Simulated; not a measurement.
# BSiH3 (triplet): one geometry, many settings at distance B1–H4 along a hydrogen transfer = 1.645 Å

What do other methods and options give for BSiH3 (triplet) at this geometry, and how long do they take?

Computed with an electronic-structure code, Gaussian basis. Level: the settings change from run to run.

11 further runs of the same task are left out: 3 for a known fault of the program, 7 that didn't finish, 1 set aside as unsound or not needed.

## 1. What is computed

The geometry derives from fragments relaxed apart (PBE0/def2-TZVP) and kept rigid, so it is no stationary point. A hydrogen atom is moved between rigid fragments.

5 atoms, charge 0, spin multiplicity 3.

Atoms are counted from 1 here; the program's logs count them from 0.

Bond lengths: B1–H2 1.193 Å, B1–H3 1.193 Å. Angles: H2–B1–H3 120.0°.

## 2. NEVPT2(4,6)/6-31G*

Input file in.yaml:

```yaml
crystal:
  periodic: [false, false, false]
  atoms:
    - {symbol: B, position_ang: [-2.304176, 0.000000, 0.000000]}
    - {symbol: H, position_ang: [-2.900909, 1.033571, 0.000000]}
    - {symbol: H, position_ang: [-2.900909, -1.033571, 0.000000]}
    - {symbol: H, position_ang: [-0.659176, 0.000000, 0.000000]}
    - {symbol: Si, position_ang: [1.118824, 0.000000, 0.000000]}
basis:
  gaussian: {orbitals: "6-31G*"}
magnetization: {spin_polarized: false, initial_magnetization: 2}
correlation: {method: sc_nevpt2, electrons: all, active_space: {window: {electrons: 4, orbitals: 6}}}
output: {forces: true}
```

Command:

```
dft run in.yaml --threads 1 --pin off --events-out ev --progress --plain --max-ram 2393MiB
```

The log of the run, shortened:

```text
Functional definition: HF
  name "HF"
  cite "Fock, Z. Phys. 61, 126 (1930) doi:10.1007/BF01340294"
  parent pbe
[...]
400 factors; integrals over basis functions are off by at most 8.9e-4 eV
[...]
mean field -8576.07528996 eV, -315.1649538334 hartree, gradient 2.1e-6 eV, S^2 2.000000; 17 other end points of the search recorded, 0 dependent functions left out
reference -8576.07528996 eV, -315.1649538334 hartree; 12, 10 occupied and 28, 30 virtual orbitals, 400 factors
state -8576.80919992 eV, -315.1919245268 hartree
state -8576.80919992 eV, -315.1919245268 hartree; corrected -8580.04428879 eV, -315.3108118503 hartree
[...]
Total energy: -8580.04428879 eV, -315.3108118503 hartree
Atom 0 at    -2.304176     0.000000     0.000000 Å, force     1.949909     0.000000    -0.000000 eV/Å
Atom 1 at    -2.900909     1.033571     0.000000 Å, force     0.635821     0.074925     0.000000 eV/Å
Atom 2 at    -2.900909    -1.033571     0.000000 Å, force     0.635821    -0.074925     0.000000 eV/Å
Atom 3 at    -0.659176     0.000000     0.000000 Å, force    -3.477636     0.000000    -0.000000 eV/Å
Atom 4 at     1.118824     0.000000     0.000000 Å, force     0.256086    -0.000000     0.000000 eV/Å
Dipole moment:    -0.677658    -0.000000     0.000000 e Å
```

It took 2.6 s on 1 thread of Arm Neoverse V1, shared host.

From the report: 52 determinants; active occupations 1.94, 1.00, 1.00, 0.05, 0.01, 0.00.

## 3. CCSD on ROHF/def2-SVP

Changes to in.yaml since step 2:

```diff
@@ -9,5 +9,6 @@
 basis:
-  gaussian: {orbitals: "6-31G*"}
+  gaussian: {orbitals: def2-SVP}
 magnetization: {spin_polarized: false, initial_magnetization: 2}
-correlation: {method: sc_nevpt2, electrons: all, active_space: {window: {electrons: 4, orbitals: 6}}}
+correlation: {method: ccsd, electrons: outside_noble_gas}
+scf: {lower_state_search: off}
 output: {forces: true}
```

Same command.

The log of the run, shortened:

```text
Functional definition: HF
  name "HF"
  cite "Fock, Z. Phys. 61, 126 (1930) doi:10.1007/BF01340294"
  parent pbe
[...]
472 factors; integrals over basis functions are off by at most 1.8e-3 eV
[...]
mean field -8573.42804904 eV, -315.0676695241 hartree, gradient 9.6e-7 eV, S^2 2.000000; 0 other end points of the search recorded, 0 dependent functions left out
6 core orbitals not correlated: weight in the atoms' cores, before any rotation towards them, 1.000 or more for the frozen orbitals, at most 0.000 for the correlated occupied ones
reference -8573.42804904 eV, -315.0676695241 hartree; 6, 4 occupied and 35, 37 virtual orbitals, 472 factors
second order -4.01993705 eV of doubles, -0.07179580 eV of singles
cycle   1  -4.88933200 eV  change   -8.0e-1 eV  update   7.7e-2
[...]
cycle  18  -5.22311766 eV  change    4.7e-9 eV  update   2.1e-7
[...]
Total energy: -8578.65116671 eV, -315.2596155579 hartree
Atom 0 at    -2.304176     0.000000     0.000000 Å, force     2.721229    -0.000000     0.000000 eV/Å
Atom 1 at    -2.900909     1.033571     0.000000 Å, force     0.399822     0.363734    -0.000000 eV/Å
Atom 2 at    -2.900909    -1.033571     0.000000 Å, force     0.399822    -0.363734    -0.000000 eV/Å
Atom 3 at    -0.659176     0.000000     0.000000 Å, force    -3.766219     0.000000     0.000000 eV/Å
Atom 4 at     1.118824     0.000000     0.000000 Å, force     0.245345     0.000000    -0.000000 eV/Å
Dipole moment:    -0.603477    -0.000000    -0.000000 e Å
Checks for a lower state left out: starts, cluster_reference, orbital_swaps, neighbouring_geometries, increment
```

Run time: 2.5 s. Hardware: 1 thread of Arm Neoverse V1, shared host.

From the report: correlation -5.2231 eV; T1 0.029; largest double amplitude 0.11.

## 4. CCSDT(Q) on ROHF/STO-3G

Changes to in.yaml since step 3:

```diff
@@ -9,6 +9,6 @@
 basis:
-  gaussian: {orbitals: def2-SVP}
+  gaussian: {orbitals: STO-3G}
 magnetization: {spin_polarized: false, initial_magnetization: 2}
-correlation: {method: ccsd, electrons: outside_noble_gas}
-scf: {lower_state_search: off}
-output: {forces: true}
+hamiltonian: {pseudopotentials: {relativity: none}}
+correlation: {method: ccsdt_q, electrons: outside_noble_gas}
+accuracy: high
```

The command is unchanged.

The log of the run, shortened:

```text
Functional definition: HF
  name "HF"
  cite "Fock, Z. Phys. 61, 126 (1930) doi:10.1007/BF01340294"
  parent pbe
[...]
267 factors; integrals over basis functions are off by at most 1.2e-8 eV
[...]
mean field -8474.88185349 eV, -311.4461636344 hartree, gradient 9.7e-9 eV, S^2 2.000000; 18 other end points of the search recorded, 0 dependent functions left out
[...]
determinant -8474.88185349 eV, -311.4461636344 hartree, with singles and doubles -8477.34438088 eV, -311.5366598471 hartree
determinant -8474.86964397 eV, -311.4457149431 hartree, with singles and doubles -8477.33086959 eV, -311.5361633162 hartree
determinant -8474.82678489 eV, -311.4441399008 hartree, with singles and doubles -8477.22735603 eV, -311.5323592631 hartree
determinant -8474.11421838 eV, -311.4179535647 hartree, with singles and doubles -8476.50667094 eV, -311.5058745746 hartree
determinant -8474.10682938 eV, -311.4176820238 hartree, with singles and doubles -8476.48110594 eV, -311.5049350781 hartree
determinant -8474.88185349 eV, -311.4461636344 hartree, with singles and doubles -8477.34412803 eV, -311.5366505548 hartree
determinant -8474.86964397 eV, -311.4457149431 hartree, with singles and doubles -8477.33065654 eV, -311.5361554866 hartree
determinant -8474.82678489 eV, -311.4441399008 hartree, with singles and doubles -8477.22819027 eV, -311.5323899207 hartree
[...]
6 core orbitals not correlated: weight in the atoms' cores, before any rotation towards them, 1.000 or more for the frozen orbitals, at most 0.000 for the correlated occupied ones
reference -8474.88185349 eV, -311.4461636344 hartree; 6, 4 occupied and 5, 7 virtual orbitals, 267 factors
second order -1.50105874 eV of doubles, -0.11045958 eV of singles
cycle   1  -2.13921355 eV  change   -5.2e-1 eV  update   6.8e-2
[...]
cycle  27  -2.48542365 eV  change  -1.7e-10 eV  update   1.2e-9
perturbative correction -0.00096828 eV, -0.0000355836 hartree
Total energy: -8477.36824542 eV, -311.5375368524 hartree
```

It took 3.3 s on 1 thread of Arm Neoverse V1, shared host.

From the report: correlation -2.4864 eV; T1 0.023; largest double amplitude 0.11.

## 5. CCSDT/STO-3G

Changes to in.yaml since step 4:

```diff
@@ -9,6 +9,5 @@
 basis:
-  gaussian: {orbitals: STO-3G}
+  gaussian: {orbitals: STO-3G, point_charges: [{charge: 1.00, position_ang: [5.851, -0.146, 0.061]}]}
 magnetization: {spin_polarized: false, initial_magnetization: 2}
-hamiltonian: {pseudopotentials: {relativity: none}}
-correlation: {method: ccsdt_q, electrons: outside_noble_gas}
-accuracy: high
+hamiltonian: {xc: {name: B3LYP}, pseudopotentials: {relativity: scalar}}
+correlation: {method: ccsdt, electrons: all}
```

Launched as before.

The log of the run, shortened:

```text
Functional definition: B3LYP
  name "B3LYP"
  cite "Stephens, Devlin, Chabalowski & Frisch, J. Phys. Chem. 98, 11623 (1994) doi:10.1021/j100096a001"
  cite "Becke, Phys. Rev. A 38, 3098 (1988) doi:10.1103/PhysRevA.38.3098"
  cite "Lee, Yang & Parr, Phys. Rev. B 37, 785 (1988) doi:10.1103/PhysRevB.37.785"
  cite "Vosko, Wilk & Nusair, Can. J. Phys. 58, 1200 (1980) doi:10.1139/p80-159"
[...]
261 factors; integrals over basis functions are off by at most 3.5e-8 eV
[...]
mean field -8507.90745378 eV, -312.6598320595 hartree, gradient 1.1e-8 eV, S^2 2.000000; 9 other end points of the search recorded, 0 dependent functions left out
[...]
reference -8487.43480383 eV, -311.9074760506 hartree; 12, 10 occupied and 5, 7 virtual orbitals, 261 factors
second order -1.69787779 eV of doubles, -0.22610378 eV of singles
cycle   1  -2.40551957 eV  change   -4.8e-1 eV  update   7.1e-2
[...]
cycle  80  -2.79281992 eV  change   -5.2e-7 eV  update   9.9e-7
Total energy: -8490.22762375 eV, -312.0101102897 hartree
Relativity: scalar
```

It took 11 s on 1 thread of Arm Neoverse V1, shared host.

From the report: correlation -2.7928 eV; T1 0.072; largest double amplitude 0.11. The orbitals are Kohn-Sham ones, so correlation energy and T1 don't compare with those on Hartree-Fock orbitals.

## 6. The runs in one table

```csv
level,correlated,functions,energy (eV),time
"NEVPT2(4,6)/6-31G*",all,40,-8580.0443,2.6 s
CCSD on ROHF/def2-SVP,outside noble gas,47,-8578.6512,2.5 s
CCSDT(Q) on ROHF/STO-3G,outside noble gas,17,-8477.3682,3.3 s
"CCSDT/STO-3G (beside a point charge, on B3LYP orbitals, relativity set)",all,17,-8490.2276,11 s
```

## 7. Summary of results

| quantity | value |
| --- | --- |
| runs | 4 |
| quickest | CCSD on ROHF/def2-SVP, 2.5 s |
| slowest | CCSDT/STO-3G (beside a point charge, on B3LYP orbitals, relativity set), 11 s |

Total energies in different bases, with other cores or another treatment of relativity can't be set against each other. CCSDT/STO-3G (beside a point charge, on B3LYP orbitals, relativity set) took 4 times as long as CCSD on ROHF/def2-SVP; the jobs differ in more than the method.
